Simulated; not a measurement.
**SiH₄+ (doublet): PBE, BLYP, r2SCAN, B97M-V, PBE0, B3LYP, wB97M-V, B2PLYP over vertical gaps between states, def2-QZVPP**

Aim: run SiH₄+ (doublet) with these functionals over vertical gaps between states, and hold them against the top wave-function level at the same points.

The runs use an electronic-structure code, Gaussian basis; def2-QZVPP, all electrons in the functionals, frozen cores in the correlation of double hybrids and RPA.

Plan: PBE, BLYP, r2SCAN, B97M-V, PBE0, B3LYP, wB97M-V, B2PLYP, at charge 1, doublet; charge 1, quartet.

## Step 1: What is computed

The geometry is a PBE0/def2-TZVP stationary point (not a proven minimum).

5 atoms, charge 1, spin multiplicity 2.

Atoms are counted from 1 here; the program's logs count them from 0.

Bond lengths: Si1–H2 1.538 Å, Si1–H3 1.538 Å, Si1–H4 1.538 Å, Si1–H5 1.538 Å. Angles: H2–Si1–H3 90.0°, H2–Si1–H4 90.0°, H2–Si1–H5 180.0°, H3–Si1–H4 180.0°, H3–Si1–H5 90.0°, H4–Si1–H5 90.0°.

No dispersion term is added; B97M-V, wB97M-V hold VV10 nonlocal correlation. B3LYP takes the VWN-RPA correlation.

The geometry shown and the zero of energy belong to the point charge 1, doublet. The yardstick, UCCSD(T), and other wave-function levels (R restricted, U unrestricted, valence and pair active spaces) come from earlier runs.

## Step 2: PBE, charge 1, doublet

in.yaml reads:

```yaml
crystal:
  periodic: [false, false, false]
  atoms:
    - {symbol: Si, position_ang: [0.000000, 0.000000, 0.000000]}
    - {symbol: H, position_ang: [-0.011166, 1.090859, 1.083779]}
    - {symbol: H, position_ang: [-0.016843, -1.083830, 1.090736]}
    - {symbol: H, position_ang: [0.016843, 1.083830, -1.090736]}
    - {symbol: H, position_ang: [0.011166, -1.090859, -1.083779]}
basis:
  gaussian: {orbitals: "def2-QZVPP.json"}
total_charge: 1
magnetization: {spin_polarized: true, initial_magnetization: 1}
hamiltonian: {xc: {name: PBE}}
output: {orbitals: {seedname: orbitals}}
```

Run with:

```
dft run in.yaml --threads 2 --pin off --events-out ev --progress --plain --max-ram 24576MiB --backend cuda --devices 0, --max-vram 18GiB
```

What it wrote:

```text
Functional definition: PBE
  name "PBE"
  cite "Perdew, Burke & Ernzerhof, Phys. Rev. Lett. 77, 3865 (1996) doi:10.1103/PhysRevLett.77.3865"
  parent pbe
  parameter kappa = 0.804
  parameter beta = 0.06672455060314922
  exchange = pbe_x(kappa = kappa, mu = beta*pi^2/3)
  correlation = pbe_c(beta = beta)
617 factors; their error is unknown
mean field evaluation 1: about -7925.1711 eV, gradient 1.1e1 eV
mean field evaluation 2: about -7925.9016 eV, gradient 6.5e0 eV
mean field evaluation 4: about -7926.1363 eV, gradient 1.7e-1 eV
mean field evaluation 8: about -7926.1335 eV, gradient 6.1e-2 eV
mean field -7926.13350667 eV, -291.2800338437 hartree, gradient 2.6e-5 eV, S^2 0.756101; 0 other end points of the search recorded, 0 dependent functions left out
reference -7926.13354979 eV, -291.2800354284 hartree; 9, 8 occupied and 181, 182 virtual orbitals, 617 factors
Total energy: -7926.13354979 eV, -291.2800354284 hartree
```

Run time: 20 s. Hardware: 1 × H100 (card shared with other runs) with 2 threads of AMD EPYC 7R13, shared host; peak host memory 0.77 GiB.

From the report: ⟨S²⟩ of the determinant 0.756 (pure doublet: 0.75).

## Step 3: PBE, charge 1, quartet

Edit in.yaml of step 2 so:

```diff
@@ -11,3 +11,3 @@
 total_charge: 1
-magnetization: {spin_polarized: true, initial_magnetization: 1}
+magnetization: {spin_polarized: true, initial_magnetization: 3}
 hamiltonian: {xc: {name: PBE}}
```

Same command.

What it wrote:

```text
Functional definition: PBE
  name "PBE"
  cite "Perdew, Burke & Ernzerhof, Phys. Rev. Lett. 77, 3865 (1996) doi:10.1103/PhysRevLett.77.3865"
  parent pbe
  parameter kappa = 0.804
  parameter beta = 0.06672455060314922
  exchange = pbe_x(kappa = kappa, mu = beta*pi^2/3)
  correlation = pbe_c(beta = beta)
617 factors; their error is unknown
mean field evaluation 1: about -7920.4738 eV, gradient 1.3e1 eV
mean field evaluation 2: about -7919.6041 eV, gradient 1.6e1 eV
mean field evaluation 4: about -7921.1633 eV, gradient 7.7e0 eV
mean field evaluation 8: about -7921.7985 eV, gradient 2.6e-1 eV
mean field evaluation 16: about -7921.7968 eV, gradient 1.5e-3 eV
mean field evaluation 32: about -7921.8123 eV, gradient 2.0e-5 eV
mean field evaluation 64: about -7921.7968 eV, gradient 8.0e-2 eV
mean field -7921.81225647 eV, -291.1212308280 hartree, gradient 7.4e-7 eV, S^2 3.757209; 7 other end points of the search recorded, 0 dependent functions left out
reference -7921.81230565 eV, -291.1212326355 hartree; 10, 7 occupied and 180, 183 virtual orbitals, 617 factors
Total energy: -7921.81230565 eV, -291.1212326355 hartree
```

Run time: 33 s. Hardware: 1 × H100 (card shared with other runs) with 2 threads of AMD EPYC 7R13, shared host; peak host memory 0.78 GiB.

From the report: ⟨S²⟩ of the determinant 3.757 (pure quartet: 3.75).

From charge 1, doublet: +416.9 kJ/mol.

## Step 4: BLYP, charge 1, doublet

Edit in.yaml of step 3 so:

```diff
@@ -11,4 +11,3 @@
 total_charge: 1
-magnetization: {spin_polarized: true, initial_magnetization: 3}
-hamiltonian: {xc: {name: PBE}}
-output: {orbitals: {seedname: orbitals}}
+magnetization: {spin_polarized: true, initial_magnetization: 1}
+hamiltonian: {xc: {name: BLYP}}
```

Same command.

What it wrote:

```text
Functional definition: BLYP
  name "BLYP"
  cite "Becke, Phys. Rev. A 38, 3098 (1988) doi:10.1103/PhysRevA.38.3098"
  cite "Lee, Yang & Parr, Phys. Rev. B 37, 785 (1988) doi:10.1103/PhysRevB.37.785"
  parameter beta = 0.0042
  parameter a = 0.04918
  parameter b = 0.132
  parameter c = 0.2533
  parameter d = 0.349
  exchange = b88_x(beta = beta)
  correlation = lyp_c(a = a, b = b, c = c, d = d)
617 factors; their error is unknown
mean field evaluation 1: about -7929.2840 eV, gradient 1.2e1 eV
mean field evaluation 2: about -7930.1005 eV, gradient 7.2e0 eV
mean field evaluation 4: about -7930.3880 eV, gradient 1.7e-1 eV
mean field evaluation 8: about -7930.3851 eV, gradient 6.5e-2 eV
mean field -7930.38510351 eV, -291.4362771459 hartree, gradient 2.8e-5 eV, S^2 0.756859; 0 other end points of the search recorded, 0 dependent functions left out
reference -7930.38540891 eV, -291.4362883693 hartree; 9, 8 occupied and 181, 182 virtual orbitals, 617 factors
Total energy: -7930.38540891 eV, -291.4362883693 hartree
```

It took 11 s on 1 × H100 (card shared with other runs) with 2 threads of AMD EPYC 7R13, shared host; peak host memory 0.78 GiB.

From the report: ⟨S²⟩ of the determinant 0.757 (pure doublet: 0.75).

## Step 5: BLYP, charge 1, quartet

Edit in.yaml of step 4 so:

```diff
@@ -11,3 +11,3 @@
 total_charge: 1
-magnetization: {spin_polarized: true, initial_magnetization: 1}
+magnetization: {spin_polarized: true, initial_magnetization: 3}
 hamiltonian: {xc: {name: BLYP}}
```

The command is unchanged.

What it wrote:

```text
Functional definition: BLYP
  name "BLYP"
  cite "Becke, Phys. Rev. A 38, 3098 (1988) doi:10.1103/PhysRevA.38.3098"
  cite "Lee, Yang & Parr, Phys. Rev. B 37, 785 (1988) doi:10.1103/PhysRevB.37.785"
  parameter beta = 0.0042
  parameter a = 0.04918
  parameter b = 0.132
  parameter c = 0.2533
  parameter d = 0.349
  exchange = b88_x(beta = beta)
  correlation = lyp_c(a = a, b = b, c = c, d = d)
617 factors; their error is unknown
mean field evaluation 1: about -7924.3792 eV, gradient 1.4e1 eV
mean field evaluation 2: about -7923.4833 eV, gradient 1.7e1 eV
mean field evaluation 4: about -7925.1785 eV, gradient 7.8e0 eV
mean field evaluation 8: about -7925.4213 eV, gradient 6.1e0 eV
mean field evaluation 16: about -7925.8768 eV, gradient 7.8e-3 eV
mean field evaluation 32: about -7925.8023 eV, gradient 7.4e-1 eV
mean field -7925.87465809 eV, -291.2705213339 hartree, gradient 1.6e-5 eV, S^2 3.757245; 8 other end points of the search recorded, 0 dependent functions left out
reference -7925.87495796 eV, -291.2705323540 hartree; 10, 7 occupied and 180, 183 virtual orbitals, 617 factors
Total energy: -7925.87495796 eV, -291.2705323540 hartree
```

Run time: 15 s. Hardware: 1 × H100 (card shared with other runs) with 2 threads of AMD EPYC 7R13, shared host; peak host memory 0.77 GiB.

From the report: ⟨S²⟩ of the determinant 3.757 (pure quartet: 3.75).

From charge 1, doublet: +435.2 kJ/mol.

## Step 6: r2SCAN, charge 1, doublet

Edit in.yaml of step 5 so:

```diff
@@ -11,3 +11,3 @@
 total_charge: 1
-magnetization: {spin_polarized: true, initial_magnetization: 3}
-hamiltonian: {xc: {name: BLYP}}
+magnetization: {spin_polarized: true, initial_magnetization: 1}
+hamiltonian: {xc: {name: r2SCAN}}
```

Launched as before.

What it wrote:

```text
Functional definition: r2SCAN
  name "r2SCAN"
  cite "Furness, Kaplan, Ning, Perdew & Sun, J. Phys. Chem. Lett. 11, 8208 (2020) doi:10.1021/acs.jpclett.0c02405"
  cite "Furness, Kaplan, Ning, Perdew & Sun, J. Phys. Chem. Lett. 11, 9248 (2020) doi:10.1021/acs.jpclett.0c03077"
  parent r2scan
  parameter k0 = 0.174
  parameter k1 = 0.065
  parameter a1 = 4.9479
  exchange = r2scan_x(k0 = k0, k1 = k1, a1 = a1)
  correlation = r2scan_c
617 factors; their error is unknown
mean field evaluation 1: about -7928.9076 eV, gradient 1.0e1 eV
mean field evaluation 2: about -7929.4694 eV, gradient 5.2e0 eV
mean field evaluation 4: about -7929.5989 eV, gradient 2.4e-1 eV
mean field evaluation 8: about -7929.5955 eV, gradient 9.2e-4 eV
mean field -7929.59554225 eV, -291.4072613047 hartree, gradient 1.5e-5 eV, S^2 0.765001; 0 other end points of the search recorded, 0 dependent functions left out
reference -7929.59555701 eV, -291.4072618470 hartree; 9, 8 occupied and 181, 182 virtual orbitals, 617 factors
Total energy: -7929.59555701 eV, -291.4072618470 hartree
```

Wall time 11 s (1 × H100 (card shared with other runs) with 2 threads of AMD EPYC 7R13, shared host); peak host memory 0.8 GiB.

From the report: ⟨S²⟩ of the determinant 0.765 (pure doublet: 0.75).

## Step 7: r2SCAN, charge 1, quartet

Edit in.yaml of step 6 so:

```diff
@@ -11,3 +11,3 @@
 total_charge: 1
-magnetization: {spin_polarized: true, initial_magnetization: 1}
+magnetization: {spin_polarized: true, initial_magnetization: 3}
 hamiltonian: {xc: {name: r2SCAN}}
```

Same command.

What it wrote:

```text
Functional definition: r2SCAN
  name "r2SCAN"
  cite "Furness, Kaplan, Ning, Perdew & Sun, J. Phys. Chem. Lett. 11, 8208 (2020) doi:10.1021/acs.jpclett.0c02405"
  cite "Furness, Kaplan, Ning, Perdew & Sun, J. Phys. Chem. Lett. 11, 9248 (2020) doi:10.1021/acs.jpclett.0c03077"
  parent r2scan
  parameter k0 = 0.174
  parameter k1 = 0.065
  parameter a1 = 4.9479
  exchange = r2scan_x(k0 = k0, k1 = k1, a1 = a1)
  correlation = r2scan_c
617 factors; their error is unknown
mean field evaluation 1: about -7924.2214 eV, gradient 1.2e1 eV
mean field evaluation 2: about -7923.6814 eV, gradient 1.4e1 eV
mean field evaluation 4: about -7925.2335 eV, gradient 2.7e0 eV
mean field evaluation 8: about -7925.3222 eV, gradient 1.5e-1 eV
mean field evaluation 16: about -7925.3204 eV, gradient 6.7e-5 eV
mean field evaluation 32: about -7925.3204 eV, gradient 3.5e-6 eV
mean field -7925.32039044 eV, -291.2501523734 hartree, gradient 2.4e-7 eV, S^2 3.753863; 3 other end points of the search recorded, 0 dependent functions left out
reference -7925.32040844 eV, -291.2501530351 hartree; 10, 7 occupied and 180, 183 virtual orbitals, 617 factors
Total energy: -7925.32040844 eV, -291.2501530351 hartree
```

Wall time 17 s (1 × H100 (card shared with other runs) with 2 threads of AMD EPYC 7R13, shared host); peak host memory 0.81 GiB.

From the report: ⟨S²⟩ of the determinant 3.754 (pure quartet: 3.75).

From charge 1, doublet: +412.5 kJ/mol.

## Step 8: B97M-V, charge 1, doublet

Edit in.yaml of step 7 so:

```diff
@@ -11,3 +11,3 @@
 total_charge: 1
-magnetization: {spin_polarized: true, initial_magnetization: 3}
-hamiltonian: {xc: {name: r2SCAN}}
+magnetization: {spin_polarized: true, initial_magnetization: 1}
+hamiltonian: {xc: {name: B97M-V}}
```

Launched as before.

What it wrote:

```text
Functional definition: B97M-V
  name "B97M-V"
  cite "Mardirossian & Head-Gordon, J. Chem. Phys. 142, 074111 (2015) doi:10.1063/1.4907719"
  cite "Becke, J. Chem. Phys. 107, 8554 (1997) doi:10.1063/1.475007"
  cite "Vydrov & Van Voorhis, J. Chem. Phys. 133, 244103 (2010) doi:10.1063/1.3521275"
  # Of w^i u^j: cxij and so on, Table III.
  parameter cx00 = 1.000
  parameter cx01 = 1.308
  parameter cx02 = 1.901
  parameter cx10 = 0.416
  parameter cx11 = 3.070
  parameter css00 = 1.000
  parameter css02 = -1.855
  parameter css10 = -5.668
  parameter css32 = -20.497
  parameter css42 = -20.364
  parameter cos00 = 1.000
  parameter cos01 = 1.573
  parameter cos03 = -6.298
  parameter cos10 = 2.535
  parameter cos32 = -6.427
  parameter b = 6.0
  parameter c = 0.01
  gx(w, u) = cx00 + cx01*u + cx02*u^2 + (cx10 + cx11*u)*w
  gss(w, u) = css00 + css02*u^2 + css10*w + (css32*w^3 + css42*w^4)*u^2
  gos(w, u) = cos00 + cos01*u + cos03*u^3 + cos10*w + cos32*w^3*u^2
  exchange = spin_sum(e_x_unif_s*gx(b97_w, b97_u_x))
  correlation = spin_sum(e_c_pw_mod_same_spin*gss(b97_w, b97_u_same))
      + integral(e_c_pw_mod_opposite_spin*gos(b97_w_opposite, b97_u_opposite)) + vv10(b, c)
617 factors; their error is unknown
mean field evaluation 1: about -7927.6062 eV, gradient 1.1e1 eV
mean field evaluation 2: about -7928.2321 eV, gradient 4.5e0 eV
mean field evaluation 4: about -7928.3348 eV, gradient 2.8e-1 eV
mean field evaluation 8: about -7928.3351 eV, gradient 3.8e-3 eV
mean field -7928.33507378 eV, -291.3609399428 hartree, gradient 4.0e-5 eV, S^2 0.758784; 0 other end points of the search recorded, 0 dependent functions left out
reference -7928.33513066 eV, -291.3609420331 hartree; 9, 8 occupied and 181, 182 virtual orbitals, 617 factors
Total energy: -7928.33513066 eV, -291.3609420331 hartree
```

Wall time 15 s (1 × H100 (card shared with other runs) with 2 threads of AMD EPYC 7R13, shared host); peak host memory 0.85 GiB.

From the report: ⟨S²⟩ of the determinant 0.759 (pure doublet: 0.75).

## Step 9: B97M-V, charge 1, quartet

Edit in.yaml of step 8 so:

```diff
@@ -11,3 +11,3 @@
 total_charge: 1
-magnetization: {spin_polarized: true, initial_magnetization: 1}
+magnetization: {spin_polarized: true, initial_magnetization: 3}
 hamiltonian: {xc: {name: B97M-V}}
```

Launched as before.

What it wrote:

```text
Functional definition: B97M-V
  name "B97M-V"
  cite "Mardirossian & Head-Gordon, J. Chem. Phys. 142, 074111 (2015) doi:10.1063/1.4907719"
  cite "Becke, J. Chem. Phys. 107, 8554 (1997) doi:10.1063/1.475007"
  cite "Vydrov & Van Voorhis, J. Chem. Phys. 133, 244103 (2010) doi:10.1063/1.3521275"
  # Of w^i u^j: cxij and so on, Table III.
  parameter cx00 = 1.000
  parameter cx01 = 1.308
  parameter cx02 = 1.901
  parameter cx10 = 0.416
  parameter cx11 = 3.070
  parameter css00 = 1.000
  parameter css02 = -1.855
  parameter css10 = -5.668
  parameter css32 = -20.497
  parameter css42 = -20.364
  parameter cos00 = 1.000
  parameter cos01 = 1.573
  parameter cos03 = -6.298
  parameter cos10 = 2.535
  parameter cos32 = -6.427
  parameter b = 6.0
  parameter c = 0.01
  gx(w, u) = cx00 + cx01*u + cx02*u^2 + (cx10 + cx11*u)*w
  gss(w, u) = css00 + css02*u^2 + css10*w + (css32*w^3 + css42*w^4)*u^2
  gos(w, u) = cos00 + cos01*u + cos03*u^3 + cos10*w + cos32*w^3*u^2
  exchange = spin_sum(e_x_unif_s*gx(b97_w, b97_u_x))
  correlation = spin_sum(e_c_pw_mod_same_spin*gss(b97_w, b97_u_same))
      + integral(e_c_pw_mod_opposite_spin*gos(b97_w_opposite, b97_u_opposite)) + vv10(b, c)
617 factors; their error is unknown
mean field evaluation 1: about -7922.4078 eV, gradient 1.3e1 eV
mean field evaluation 2: about -7921.6175 eV, gradient 1.5e1 eV
mean field evaluation 4: about -7922.9819 eV, gradient 7.8e0 eV
mean field evaluation 8: about -7923.6066 eV, gradient 2.4e0 eV
mean field evaluation 16: about -7923.6500 eV, gradient 2.5e-2 eV
mean field evaluation 32: about -7923.6500 eV, gradient 3.1e-5 eV
mean field evaluation 64: about -7923.5706 eV, gradient 2.0e0 eV
mean field -7923.65004805 eV, -291.1887684228 hartree, gradient 2.6e-6 eV, S^2 3.756988; 7 other end points of the search recorded, 0 dependent functions left out
reference -7923.65011769 eV, -291.1887709823 hartree; 10, 7 occupied and 180, 183 virtual orbitals, 617 factors
Total energy: -7923.65011769 eV, -291.1887709823 hartree
```

It took 27 s on 1 × H100 (card shared with other runs) with 2 threads of AMD EPYC 7R13, shared host; peak host memory 0.85 GiB.

From the report: ⟨S²⟩ of the determinant 3.757 (pure quartet: 3.75).

From charge 1, doublet: +452.0 kJ/mol.

## Step 10: PBE0, charge 1, doublet

Edit in.yaml of step 9 so:

```diff
@@ -11,3 +11,4 @@
 total_charge: 1
-magnetization: {spin_polarized: true, initial_magnetization: 3}
-hamiltonian: {xc: {name: B97M-V}}
+magnetization: {spin_polarized: true, initial_magnetization: 1}
+hamiltonian: {xc: {name: PBE0}}
+output: {orbitals: {seedname: orbitals}}
```

Launched as before.

What it wrote:

```text
Functional definition: PBE0
  name "PBE0"
  cite "Adamo & Barone, J. Chem. Phys. 110, 6158 (1999) doi:10.1063/1.478522"
  cite "Perdew, Burke & Ernzerhof, Phys. Rev. Lett. 77, 3865 (1996) doi:10.1103/PhysRevLett.77.3865"
  parent pbe
  parameter a = 0.25
  parameter kappa = 0.804
  parameter beta = 0.06672455060314922
  exchange = (1 - a)*pbe_x(kappa = kappa, mu = beta*pi^2/3) + a*exact_x
  correlation = pbe_c(beta = beta)
637 factors; their error is unknown
mean field evaluation 1: about -7926.3808 eV, gradient 8.4e0 eV
mean field evaluation 2: about -7926.7752 eV, gradient 3.5e0 eV
mean field evaluation 4: about -7926.8326 eV, gradient 2.0e-1 eV
mean field evaluation 8: about -7926.8376 eV, gradient 4.0e-3 eV
mean field -7926.83760343 eV, -291.3059089226 hartree, gradient 4.5e-5 eV, S^2 0.762148; 0 other end points of the search recorded, 0 dependent functions left out
reference -7926.83763457 eV, -291.3059100669 hartree; 9, 8 occupied and 181, 182 virtual orbitals, 637 factors
Total energy: -7926.83763457 eV, -291.3059100669 hartree
```

It took 13 s on 1 × H100 (card shared with other runs) with 2 threads of AMD EPYC 7R13, shared host; peak host memory 0.8 GiB.

From the report: ⟨S²⟩ of the determinant 0.762 (pure doublet: 0.75).

## Step 11: PBE0, charge 1, quartet

Edit in.yaml of step 10 so:

```diff
@@ -11,3 +11,3 @@
 total_charge: 1
-magnetization: {spin_polarized: true, initial_magnetization: 1}
+magnetization: {spin_polarized: true, initial_magnetization: 3}
 hamiltonian: {xc: {name: PBE0}}
```

Same command.

What it wrote:

```text
Functional definition: PBE0
  name "PBE0"
  cite "Adamo & Barone, J. Chem. Phys. 110, 6158 (1999) doi:10.1063/1.478522"
  cite "Perdew, Burke & Ernzerhof, Phys. Rev. Lett. 77, 3865 (1996) doi:10.1103/PhysRevLett.77.3865"
  parent pbe
  parameter a = 0.25
  parameter kappa = 0.804
  parameter beta = 0.06672455060314922
  exchange = (1 - a)*pbe_x(kappa = kappa, mu = beta*pi^2/3) + a*exact_x
  correlation = pbe_c(beta = beta)
637 factors; their error is unknown
mean field evaluation 1: about -7921.6278 eV, gradient 1.1e1 eV
mean field evaluation 2: about -7922.3375 eV, gradient 5.5e0 eV
mean field evaluation 4: about -7922.4801 eV, gradient 2.8e-1 eV
mean field evaluation 8: about -7922.4868 eV, gradient 5.5e-3 eV
mean field evaluation 16: about -7922.4868 eV, gradient 5.3e-5 eV
mean field -7922.48679939 eV, -291.1460198232 hartree, gradient 3.1e-6 eV, S^2 3.752511; 1 other end points of the search recorded, 0 dependent functions left out
reference -7922.48683651 eV, -291.1460211873 hartree; 10, 7 occupied and 180, 183 virtual orbitals, 637 factors
Total energy: -7922.48683651 eV, -291.1460211873 hartree
```

It took 12 s on 1 × H100 (card shared with other runs) with 2 threads of AMD EPYC 7R13, shared host; peak host memory 0.81 GiB.

From the report: ⟨S²⟩ of the determinant 3.753 (pure quartet: 3.75).

From charge 1, doublet: +419.8 kJ/mol.

## Step 12: B3LYP, charge 1, doublet

Edit in.yaml of step 11 so:

```diff
@@ -11,4 +11,3 @@
 total_charge: 1
-magnetization: {spin_polarized: true, initial_magnetization: 3}
-hamiltonian: {xc: {name: PBE0}}
-output: {orbitals: {seedname: orbitals}}
+magnetization: {spin_polarized: true, initial_magnetization: 1}
+hamiltonian: {xc: {name: B3LYP}}
```

The command is unchanged.

What it wrote:

```text
Functional definition: B3LYP
  name "B3LYP"
  cite "Stephens, Devlin, Chabalowski & Frisch, J. Phys. Chem. 98, 11623 (1994) doi:10.1021/j100096a001"
  cite "Becke, Phys. Rev. A 38, 3098 (1988) doi:10.1103/PhysRevA.38.3098"
  cite "Lee, Yang & Parr, Phys. Rev. B 37, 785 (1988) doi:10.1103/PhysRevB.37.785"
  cite "Vosko, Wilk & Nusair, Can. J. Phys. 58, 1200 (1980) doi:10.1139/p80-159"
  parameter a0 = 0.2
  parameter ax = 0.72
  parameter ac = 0.81
  exchange = (1 - a0 - ax)*slater_x + ax*b88_x + a0*exact_x
  correlation = (1 - ac)*vwn_rpa_c + ac*lyp_c
632 factors; their error is unknown
mean field evaluation 1: about -7930.5448 eV, gradient 9.4e0 eV
mean field evaluation 2: about -7931.0600 eV, gradient 4.4e0 eV
mean field evaluation 4: about -7931.1521 eV, gradient 1.8e-1 eV
mean field evaluation 8: about -7931.1553 eV, gradient 4.4e-3 eV
mean field -7931.15526054 eV, -291.4645798946 hartree, gradient 4.4e-5 eV, S^2 0.760720; 0 other end points of the search recorded, 0 dependent functions left out
reference -7931.15548446 eV, -291.4645881235 hartree; 9, 8 occupied and 181, 182 virtual orbitals, 632 factors
Total energy: -7931.15548446 eV, -291.4645881235 hartree
```

Wall time 18 s (1 × H100 (card shared with other runs) with 2 threads of AMD EPYC 7R13, shared host); peak host memory 0.79 GiB.

From the report: ⟨S²⟩ of the determinant 0.761 (pure doublet: 0.75).

(Continued in part 2 of 2.)
